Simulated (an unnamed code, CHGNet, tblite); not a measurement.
**Wurtzite InN, lattice constant a**

Reference value: 3.537 Å (measured, room temperature, not corrected to a static lattice, our sources range from 3.533 to 3.545; as tabulated in Lucero et al. (2012), arXiv:1111.4515).

```json
[
 {"level (code)": "GFN2-xTB (tblite)", "value (Å)": "3.417", "difference (%)": "-3.39"},
 {"level (code)": "CHGNet 0.3.0", "value (Å)": "3.581", "difference (%)": "+1.24"},
 {"level (code)": "LDA (unnamed code)", "value (Å)": "3.503", "difference (%)": "-0.96"},
 {"level (code)": "PBE (unnamed code)", "value (Å)": "3.580", "difference (%)": "+1.22"},
 {"level (code)": "PBE+SOC (unnamed code)", "value (Å)": "3.579", "difference (%)": "+1.19"},
 {"level (code)": "PBE-D3(BJ) (unnamed code)", "value (Å)": "3.555", "difference (%)": "+0.51"},
 {"level (code)": "r²SCAN (unnamed code)", "value (Å)": "3.547", "difference (%)": "+0.28"},
 {"level (code)": "r²SCANh (unnamed code)", "value (Å)": "3.537", "difference (%)": "0.00"},
 {"level (code)": "Hartree–Fock (unnamed code)", "value (Å)": "3.545", "difference (%)": "+0.23"}
]
```

The reference is not for a static lattice or low temperature, so close values are not ranked against it. Off by more than 1.25 %, or 1.75 % on the side where a correction would as a rule narrow the miss (bounds picked here): GFN2-xTB (-3.39 %).

The reference isn't brought to a static lattice, while the calculations are for one, so the differences are not the levels' errors alone.  GFN2-xTB: the method was fitted mainly to molecules. GFN2-xTB: the run uses a supercell at the zone centre in place of a k mesh. Cutoffs and k meshes differ between the levels. The unnamed code's density-functional and Hartree–Fock values are scalar-relativistic unless marked +SOC, with PAW data made under PBE.

Machine-learned potentials (CHGNet 0.3.0) are trained on DFT data: a solid inside that data is no test of them.

Differences are worked out from the printed values.

The unnamed code is an electronic-structure program.
